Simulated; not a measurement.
**BNHS (quartet): inputs that go wrong**

2 inputs are run for BNHS (quartet) as typed; the log has to tell whether the result can be used and what must change.

The runs use an electronic-structure code, Gaussian basis; the settings change from run to run.

32 further runs of the same task are left out: 6 for a known fault of the program, 14 that didn't finish, 12 set aside as unsound or not needed. Runs told in other sessions of the task aren't counted.

## 1. What is computed

The geometry is a PBE0/def2-TZVP stationary point (not a proven minimum).

4 atoms, charge 0, spin multiplicity 4.

Atoms are counted from 1 here; the program's logs count them from 0.

Bond lengths: B1–N2 1.414 Å, B1–H4 1.195 Å, N2–S3 1.539 Å. Angles: N2–B1–H4 123.0°, B1–N2–S3 128.1°.

## 2. Input 1

Input file in.yaml:

```yaml
crystal:
  periodic: [false, false, false]
  atoms:
    - {symbol: B, position_ang: [0.000000, -0.350038, 1.730287]}
    - {symbol: N, position_ang: [0.000000, 0.423569, 0.546386]}
    - {symbol: S, position_ang: [0.000000, -0.071192, -0.910810]}
    - {symbol: H, position_ang: [0.000000, 0.133189, 2.823497]}
basis:
  gaussian: {orbitals: cc-pVDZ}
magnetization: {spin_polarized: false, initial_magnetization: 3}
correlation: {active_space: {ras: {orbitals: [6, 3, 35], electrons: 16, max_holes: 2, max_particles: 2}, fixed_orbitals: true}}
```

Launch:

```console
> dft run in.yaml --threads 1 --pin off --events-out ev --progress --plain --max-ram 2393MiB
```

Standard output:

```text
Functional definition: HF
  name "HF"
  cite "Fock, Z. Phys. 61, 126 (1930) doi:10.1007/BF01340294"
  parent pbe
  exchange = exact_x
  correlation = 0
505 factors; integrals over basis functions are off by at most 9.9e-4 eV
mean field evaluation 1: about -12981.7762 eV, gradient 2.0e1 eV
mean field evaluation 2: about -12981.8875 eV, gradient 2.0e1 eV
mean field evaluation 4: about -12983.5395 eV, gradient 4.8e0 eV
mean field evaluation 8: about -12983.6343 eV, gradient 2.7e-1 eV
mean field evaluation 16: about -12982.1859 eV, gradient 8.0e0 eV
mean field evaluation 32: about -12983.6314 eV, gradient 5.8e-1 eV
mean field -12983.63651586 eV, -477.1398413328 hartree, gradient 3.4e-6 eV, S^2 3.750000; 4 other end points of the search recorded, 0 dependent functions left out
reference -12983.63651586 eV, -477.1398413328 hartree; 16, 13 occupied and 35, 38 virtual orbitals, 505 factors
Error: 16 electrons in 44 orbitals form no window around the highest filled level of the reference
```

It took 0.66 s on 1 thread of AMD EPYC 7B13, shared host.

What is wrong: The run stopped with an error. The electron count of the restricted space is wrong. Fix: count the correlated electrons again.

## 3. Input 2

Input file in.yaml:

```yaml
crystal:
  periodic: [false, false, false]
  atoms:
    - {symbol: B, position_ang: [0.000000, -0.350038, 1.730287]}
    - {symbol: N, position_ang: [0.000000, 0.423569, 0.546386]}
    - {symbol: S, position_ang: [0.000000, -0.071192, -0.910810]}
    - {symbol: H, position_ang: [0.000000, 0.133189, 2.823497]}
basis:
  gaussian: {orbitals: STO-3G}
correlation: {method: sc_nevpt2, electrons: valence, active_space: {window: {electrons: 5, orbitals: 5}}}
magnetization: {spin_polarized: true, initial_magnetization: 3}
```

The command is unchanged.

Standard output:

```text
Error: invalid value for `correlation.active_space`: it starts from restricted Hartree–Fock orbitals; set hamiltonian.xc: hf without magnetization.spin_polarized
```

It took 0.03 s on 1 thread of AMD EPYC 7B13, shared host.

**Diagnosis.** The run was refused. An active space is asked on unrestricted orbitals. Fix: drop spin_polarized: true.

## 4. Summary

| input | level | ended | cause | time |
| --- | --- | --- | --- | --- |
| 1 | CISD/cc-pVDZ | stopped by an error | the electron count of the restricted space is wrong | 0.66 s |
| 2 | NEVPT2(5,5)/STO-3G | refused | an active space is asked on unrestricted orbitals | 0.03 s |

1 stopped by an error, 1 refused.
